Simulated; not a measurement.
For cubic ReO3, PBE-D4 (PAW) gives:

```
Quantity                   Value
------------------  ------------
lattice constant a       3.761 Å
bulk modulus             249 GPa
cohesive energy     6.18 eV/atom
```

What does r²SCAN (plane waves, PAW) give for the same quantities?


- lattice constant a: 3.746 Å (falls by 0.4 %)
- bulk modulus: 265 GPa (rises by 6.4 %)
- cohesive energy: 5.78 eV/atom (falls by 0.40 eV/atom)

For comparison: lattice constant a 3.750 Å (measured, 12 K, zero-point motion not removed; as tabulated in Božin et al. (2012), arXiv:1206.7116).

Changes are worked out from the printed values.

Unless a cell is named, each level is at its own relaxed cell (PBE-D4 13.30, r²SCAN 13.14 Å³/atom).

Levels without +SOC leave out spin–orbit coupling, which shifts energies and cells of such heavy elements.

The crystal itself was run without spin with PBE-D4, r²SCAN; a magnetic state was not tried in these runs.

The program's density-functional and Hartree–Fock values are scalar-relativistic unless marked +SOC, with PAW data made under PBE.
